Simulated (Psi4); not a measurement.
# A workflow on CH4 (SMILES C)

Aim: a structure relaxation (singlet CH4, SVWN-RPA/6-31+G*), then a single-point energy (doublet [CH4]+, USVWN-RPA/6-31+G*), then a structure relaxation (doublet [CH4]+, USVWN-RPA/6-31+G*), then a single-point energy (singlet CH4, SVWN-RPA/6-31+G*) of CH4. 

The calculation is run with Psi4 1.11.

**Experimental background.**

From NIST CCCBDB, for the gas: adiabatic ionisation energy 12.61 eV.

How close the calculation comes is told below.

## 1. The structure to begin with

CH4 has 5 atoms, charge 0, and is taken as a singlet. SMILES: `C`. The shape is that of a PBE0-D4/def2-TZVP optimisation. The run starts from this shape.

Bond lengths: C1–H2 1.090 Å, C1–H3 1.090 Å, C1–H4 1.090 Å, C1–H5 1.090 Å. Angles: H2–C1–H3 109.5°, H2–C1–H4 109.5°, H2–C1–H5 109.5°, H3–C1–H4 109.5°, H3–C1–H5 109.5°, H4–C1–H5 109.5°.

## 2. A geometry optimisation at SVWN-RPA/6-31+G(d) (density fitting, Cartesian functions) (run 1)

File ch4.py:

```python
import psi4

psi4.set_memory(1600000000)
psi4.set_num_threads(1)
psi4.core.set_output_file('output.dat', False)

molecule = psi4.geometry("""
0 1
C      0.000000     0.000000     0.000000
H      0.159000    -0.243200     1.050200
H     -1.006700     0.395200    -0.132900
H      0.119700    -0.899500    -0.603300
H      0.728100     0.747400    -0.313900
""")

result = psi4.optimize("svwn/6-31+G*")
print(f'total energy {result:.8f} hartree = {result * 27.211386:.5f} eV')
print(molecule.to_string(dtype='xyz', units='Angstrom'))
```

Command:

```sh
$ python ch4.py
```

output.dat:

```text
[...]
  Running in c1 symmetry.
[...]
  Nuclear repulsion =   13.439764271567618
[...]
  Multiplicity = 1
[...]
  Nalpha       = 5
  Nbeta        = 5
[...]
    Number of basis functions: 27
[...]
   @DF-RKS iter   1:   -39.96654549688937   -9.00093e-02   2.96416e-02 ADIIS/DIIS
[...]
   @DF-RKS iter   6:   -40.28942655379424   -3.41061e-13   9.21681e-09 DIIS
[...]
    Orbital Energies [Eh]
    ---------------------
    Doubly Occupied:
       1A     -9.793963     2A     -0.637782     3A     -0.362969
       4A     -0.362962     5A     -0.362957
[...]
  @DF-RKS Final Energy:   -40.28942655379424
   => Energetics <=
    Nuclear Repulsion Energy =             13.3047736998671429
    One-Electron Energy =                 -79.5549815520728316
    Two-Electron Energy =                  32.5833629483178484
    DFT Exchange-Correlation Energy =      -6.6225816499064036
    Empirical Dispersion Energy =           0.0000000000000000
    VV10 Nonlocal Energy =                  0.0000000000000000
    Total Energy =                        -40.2894265537942431
[...]
  -Total Gradient:
     Atom            X                  Y                   Z
    ------   -----------------  -----------------  -----------------
       1       -0.000008968600     0.000004773084    -0.000007507821
       2        0.000007704835    -0.000009218684     0.000043994721
       3       -0.000042627213     0.000014404513    -0.000003402748
       4        0.000006614001    -0.000038374049    -0.000024191269
       5        0.000033252510     0.000027211677    -0.000009715233
[...]
```

On the terminal:

```text
Some dependencies such as QCElemental have not yet finished migration to pydantic v2. If issues are encountered please downgrade pydantic or upgrade QCElemental as appropriate
	Previous geometry is closer to target in internal coordinates, so using that one.

	Best geometry has RMS(Delta(q)) = 8.74e-10

Optimizer: Optimization complete!
total energy -40.28942655 hartree = -1096.33114 eV
5
0 1 CH4
C                    -0.000004299434     0.000002591143    -0.000004375569
H                     0.160597852492    -0.245685711950     1.060841486012
H                    -1.016921489114     0.399235970141    -0.134269821353
H                     0.120902204610    -0.908601615110    -0.609400466659
H                     0.735472624631     0.755020504626    -0.317119098853
```

It took 2.8 s on 1 thread of Intel Xeon 6975P-C (Granite Rapids), shared host; peak memory 0.25 GiB.

After the run. Bond lengths: C1–H2 1.101 Å, C1–H3 1.101 Å, C1–H4 1.101 Å, C1–H5 1.101 Å. Angles: H2–C1–H3 109.5°, H2–C1–H4 109.5°, H2–C1–H5 109.5°, H3–C1–H4 109.5°, H3–C1–H5 109.5°, H4–C1–H5 109.5°.

## 3. The doublet cation: a single-point energy at USVWN-RPA/6-31+G(d) (density fitting, Cartesian functions) (run 2)

File ch4.inp:

```
memory 1600 mb

molecule {
  1 2
  C      0.000002    -0.000004     0.000002
  H      0.160604    -0.245692     1.060848
  H     -1.016915     0.399230    -0.134264
  H      0.120908    -0.908608    -0.609394
  H      0.735479     0.755014    -0.317113
}

set basis 6-31+G*
set reference uks

energy('svwn')
```

Command:

```sh
$ psi4 -i ch4.inp -o ch4.out -n 1
```

ch4.out:

```text
[...]
  Running in c1 symmetry.
[...]
  Nuclear repulsion =   13.304773473373933
[...]
  Multiplicity = 2
[...]
  Nalpha       = 5
  Nbeta        = 4
[...]
    Number of basis functions: 27
[...]
   @DF-UKS iter   1:   -39.64341334449181    2.24058e-01   1.70482e-02 DIIS/ADIIS
[...]
   @DF-UKS iter  60:   -39.75616781637646   -2.06640e-09   9.60690e-07 DIIS
[...]
   @S^2 Observed:                7.506303081E-01
[...]
  @DF-UKS Final Energy:   -39.75616781637646
   => Energetics <=
    Nuclear Repulsion Energy =             13.3047734733739329
    One-Electron Energy =                 -75.7478389619641064
    Two-Electron Energy =                  28.9596664349241593
    DFT Exchange-Correlation Energy =      -6.2727687627104451
    Empirical Dispersion Energy =           0.0000000000000000
    VV10 Nonlocal Energy =                  0.0000000000000000
    Total Energy =                        -39.7561678163764611
[...]
 Multipole Moments:
 ------------------------------------------------------------------------------------
     Multipole            Electronic (a.u.)      Nuclear  (a.u.)        Total (a.u.)
 ------------------------------------------------------------------------------------
 L = 1.  Multiply by 2.5417464519 to convert [e a0] to [Debye]
 Dipole X            :          0.0000495            0.0000477            0.0000972
 Dipole Y            :         -0.0000376           -0.0000281           -0.0000656
 Dipole Z            :          0.0000534            0.0000484            0.0001018
 Magnitude           :                                                    0.0001553
[...]
```

Run time: 5.4 s. Hardware: 1 thread of Intel Xeon 6975P-C (Granite Rapids), shared host; peak memory 0.22 GiB.

## 4. The doublet cation: a geometry optimisation at USVWN-RPA/6-31+G(d) (density fitting, Cartesian functions) (run 3)

File calc.py:

```python
import psi4

psi4.set_memory('1600 MB')
psi4.set_num_threads(1)
psi4.core.set_output_file('output.dat', False)

geom = psi4.geometry("""
1 2
C
H 1 1.100704
H 1 1.100698 2 109.47092
H 1 1.100701 3 109.4727 2 119.99922
H 1 1.1007 3 109.47455 2 -119.99827
units angstrom
symmetry c1
""")

psi4.set_options({
    'basis': '6-31+G*',
    'reference': 'uks',
})

result, w = psi4.optimize('svwn', return_wfn=True)
print(f'total energy {result:.8f} hartree = {result * 27.211386:.5f} eV')
print(geom.to_string(dtype='xyz', units='Angstrom'))
```

Command:

```sh
$ python calc.py
```

output.dat:

```text
[...]
  Running in c1 symmetry.
[...]
  Nuclear repulsion =   13.304773601284300
[...]
  Multiplicity = 2
[...]
  Nalpha       = 5
  Nbeta        = 4
[...]
    Number of basis functions: 27
[...]
   @DF-UKS iter   1:   -39.64341327440052    2.24058e-01   1.70482e-02 DIIS/ADIIS
[...]
   @DF-UKS iter   6:   -39.80876541210321   -6.32383e-13   3.87748e-09 DIIS
[...]
   @S^2 Observed:                7.505562337E-01
[...]
  @DF-UKS Final Energy:   -39.80876541210321
   => Energetics <=
    Nuclear Repulsion Energy =             12.9609377422997678
    One-Electron Energy =                 -75.2368687697939720
    Two-Electron Energy =                  28.7052162101332620
    DFT Exchange-Correlation Energy =      -6.2380505947422700
    Empirical Dispersion Energy =           0.0000000000000000
    VV10 Nonlocal Energy =                  0.0000000000000000
    Total Energy =                        -39.8087654121032060
[...]
  -Total Gradient:
     Atom            X                  Y                   Z
    ------   -----------------  -----------------  -----------------
       1        0.000000050412     0.000000879757    -0.000002413507
       2       -0.000000041042     0.000030318103    -0.000023157573
       3        0.000000003255     0.000009326760     0.000037788128
       4        0.000032225516    -0.000020251527    -0.000006125797
       5       -0.000032238182    -0.000020272574    -0.000006092727
[...]
    Final optimized geometry and variables:
    Molecular point group: c1
    Full point group: C1
    Geometry (in Angstrom), charge = 1, multiplicity = 2:
    C
    H             1    1.132764
    H             1    1.132755      2  141.150678
    H             1    1.132760      3   96.351883      2  108.394666
    H             1    1.132760      3   96.351957      2 -108.394897
[...]
```

The script printed:

```text
Some dependencies such as QCElemental have not yet finished migration to pydantic v2. If issues are encountered please downgrade pydantic or upgrade QCElemental as appropriate
	Change in internal coordinate of 5.24e-01 exceeds limit of 5.00e-01.
	Skipping Hessian update for step 1.
	Previous geometry is closer to target in internal coordinates, so using that one.

	Best geometry has RMS(Delta(q)) = 5.84e-06

	Previous geometry is closer to target in internal coordinates, so using that one.

	Best geometry has RMS(Delta(q)) = 6.82e-07

Optimizer: Optimization complete!
total energy -39.80876541 hartree = -1083.25168 eV
5
1 2 CH4
C                     0.000000110092     0.000001911891    -0.000005335935
H                     0.000000110092     0.000001911891     1.132758715741
H                     0.000000110092     0.710550296117    -0.882193100177
H                    -1.068283174650    -0.355285397816    -0.125250283305
H                     1.068281643617    -0.355289574757    -0.125251798193
```

It took 11 s on 1 thread of Intel Xeon 6975P-C (Granite Rapids), shared host; peak memory 0.26 GiB.

Steps, from the record of the run:

| step | energy from the first frame kept (eV) | largest force (eV/Å) |
| --- | --- | --- |
| 0 | 0.0000 | 2.8382 |
| 1 | -0.9393 | 1.2766 |
| 2 | -1.2965 | 0.6495 |
| 3 | -1.4068 | 0.2710 |
| 4 | -1.4280 | 0.0967 |
| 5 | -1.4310 | 0.0295 |
| 6 | -1.4312 | 0.0092 |
| 7 | -1.4313 | 0.0020 |

After the run. Bond lengths: C1–H2 1.133 Å, C1–H3 1.133 Å, C1–H4 1.133 Å, C1–H5 1.133 Å. Angles: H2–C1–H3 141.2°, H2–C1–H4 96.3°, H2–C1–H5 96.3°, H3–C1–H4 96.4°, H3–C1–H5 96.4°, H4–C1–H5 141.2°.

## 5. A single-point energy at SVWN-RPA/6-31+G(d) (density fitting, Cartesian functions) (run 4)

File calc.dat:

```
memory 1600 MB

molecule mol {
  0 1
  C
  H 1 1.132764
  H 1 1.132756 2 141.15069
  H 1 1.132759 3 96.35185 2 108.39472
  H 1 1.132759 3 96.35195 4 143.2104
  symmetry c1
}


energy_value, wavefunction = energy("svwn/6-31+G*", return_wfn=True)
```

Command:

```sh
$ psi4 calc.dat calc.out -n 1
```

calc.out:

```text
[...]
  Running in c1 symmetry.
[...]
  Nuclear repulsion =   12.960939013325426
[...]
  Multiplicity = 1
[...]
  Nalpha       = 5
  Nbeta        = 5
[...]
    Number of basis functions: 27
[...]
   @DF-RKS iter   1:   -39.90210766105921   -5.33077e-02   2.98082e-02 ADIIS/DIIS
[...]
   @DF-RKS iter   7:   -40.23403829451917   -1.49723e-09   1.71274e-08 DIIS
[...]
    Orbital Energies [Eh]
    ---------------------
    Doubly Occupied:
       1A     -9.810145     2A     -0.638452     3A     -0.400687
       4A     -0.400687     5A     -0.266244
[...]
  @DF-RKS Final Energy:   -40.23403829451917
   => Energetics <=
    Nuclear Repulsion Energy =             12.9609390133254259
    One-Electron Energy =                 -78.8042289501248376
    Two-Electron Energy =                  32.1752027147666340
    DFT Exchange-Correlation Energy =      -6.5659510724863956
    Empirical Dispersion Energy =           0.0000000000000000
    VV10 Nonlocal Energy =                  0.0000000000000000
    Total Energy =                        -40.2340382945191664
[...]
 Multipole Moments:
 ------------------------------------------------------------------------------------
     Multipole            Electronic (a.u.)      Nuclear  (a.u.)        Total (a.u.)
 ------------------------------------------------------------------------------------
 L = 1.  Multiply by 2.5417464519 to convert [e a0] to [Debye]
 Dipole X            :          0.0000005           -0.0000008           -0.0000003
 Dipole Y            :          0.0000133           -0.0000209           -0.0000076
 Dipole Z            :         -0.0000389            0.0000584            0.0000195
 Magnitude           :                                                    0.0000210
[...]
```

Wall time 1.6 s (1 thread of Intel Xeon 6975P-C (Granite Rapids), shared host); peak memory 0.22 GiB.

## 6. Outcome

```
                                                               quantity         value
                       run 1, SVWN-RPA/6-31+G*: total energy at the end  -40.28943 Eh
                                 run 1, SVWN-RPA/6-31+G*: dipole moment        0.00 D
                                   run 1, SVWN-RPA/6-31+G*: HOMO energy      -9.88 eV
                                   run 1, SVWN-RPA/6-31+G*: LUMO energy      -0.19 eV
                                 run 1, SVWN-RPA/6-31+G*: HOMO–LUMO gap       9.68 eV
                                    doublet cation, run 2: total energy  -39.75617 Eh
              doublet cation, run 2: HOMO energy (highest over α and β)     -19.27 eV
               doublet cation, run 2: LUMO energy (lowest over α and β)     -19.24 eV
                                            doublet cation, run 2: ⟨S²⟩         0.751
                         doublet cation, run 3: total energy at the end  -39.80877 Eh
              doublet cation, run 3: HOMO energy (highest over α and β)     -17.38 eV
               doublet cation, run 3: LUMO energy (lowest over α and β)     -15.99 eV
                                            doublet cation, run 3: ⟨S²⟩         0.751
                                  run 4, SVWN-RPA/6-31+G*: total energy  -40.23404 Eh
                                   run 4, SVWN-RPA/6-31+G*: HOMO energy      -7.24 eV
                                   run 4, SVWN-RPA/6-31+G*: LUMO energy      -0.36 eV
                                 run 4, SVWN-RPA/6-31+G*: HOMO–LUMO gap       6.88 eV
adiabatic ionisation energy (to the doublet cation, no zero-point term)     13.079 eV
```

**Reading.** The adiabatic ionisation energy (to the doublet cation, no zero-point term) is 13.08 eV (1262 kJ/mol). The measured adiabatic value is 12.61 eV (NIST CCCBDB), which includes the change in zero-point energy. The optimisation (run 1, SVWN-RPA/6-31+G*) took 2 steps and changed the energy by -0.008 eV. The optimisation (doublet cation, run 3) took 8 steps and changed the energy by -1.431 eV.
